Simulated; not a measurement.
CdS (wurtzite, P6_3mc), PBE in a plane-wave PAW code, all energies at zero smearing, with the estimated change up to a 700 eV cutoff added, with one set of potentials and settings (totals compare only within such a set). Cell of 4 atoms (2 Cd, 2 S): -18315.809 eV.

```tsv
element	reference phase	E (eV/atom)
Cd	P6_3/mmc, 2 atoms in the cell	-8254.5258
S	Fddd, 32 atoms in the cell	-902.0602
```

Formation energy per atom, worked out: (-18315.809 − 2×(-8254.5258) − 2×(-902.0602))/4 = -0.659 eV/atom (-64 kJ per mol of atoms), at 0 K, without zero-point energy or fitted corrections.

Measured, for comparison: ΔH_f (eV/atom) -0.78 [room temperature; 298 K; as given in Yubo Zhang, Daniil A. Kitchaev, Julia Yang et al., npj Computational Materials (2018), doi:10.1038/s41524-018-0065-z] against -0.66. The calculation is for a static lattice.

The cell was relaxed with PBE under the symmetry of its start. The references are the lowest solids computed at this level, not always the standard phases.

Potentials: the earlier of the program's two PAW sets.
